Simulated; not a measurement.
**Tetradymite Bi2Te3: properties by level of theory**

Reference values: lattice constant a 4.386 Å (measured, temperature not stated, not corrected to a static lattice; as tabulated in Luo et al. (2012), arXiv:1308.1523); lattice parameter c 30.497 Å (measured, temperature not stated, no zero-point or thermal correction; as tabulated in Luo et al. (2012), arXiv:1308.1523).

```tsv
level (code)	equilibrium lattice constant a (Å)	c axis length (Å)
PBEsol	___	30.310
rVV10	4.491	31.055
r²SCAN	4.419	___
r²SCAN-D4	___	31.623
r²SCAN+rVV10	4.394	___
PBE0-D4	4.338	___
```

### Question
What belongs in the gaps?

### Answer

- PBEsol, equilibrium lattice constant a (Å): 4.381
- r²SCAN, c axis length (Å): 32.307
- r²SCAN-D4, equilibrium lattice constant a (Å): 4.401
- r²SCAN+rVV10, c axis length (Å): 31.391
- PBE0-D4, c axis length (Å): 30.572

Differences from the reference values (errors of the level alone only where the reference is corrected to a static lattice):

| level | lattice constant a (%) | lattice parameter c (%) |
|---|---|---|
| PBEsol | -0.11 | -0.61 |
| rVV10 | +2.39 | +1.83 |
| r²SCAN | +0.75 | +5.94 |
| r²SCAN-D4 | +0.34 | +3.69 |
| r²SCAN+rVV10 | +0.18 | +2.93 |
| PBE0-D4 | -1.09 | +0.25 |

Nearest: lattice constant a, not ranked (reference at room or unstated temperature); lattice parameter c, not ranked (reference at room or unstated temperature).

Caveats: for a layered or molecular solid the relaxed cell lies over 5 % above the published volume, where the minimum can be shallow (rVV10, r²SCAN); the cell comes from a level without a dispersion term, which matters for the spacing of layers, chains or molecules (PBEsol, r²SCAN). The program's density-functional and Hartree–Fock values are scalar-relativistic unless marked +SOC, with PAW data made under PBE.

Differences are worked out from the printed values.

Computed values are for the static lattice.
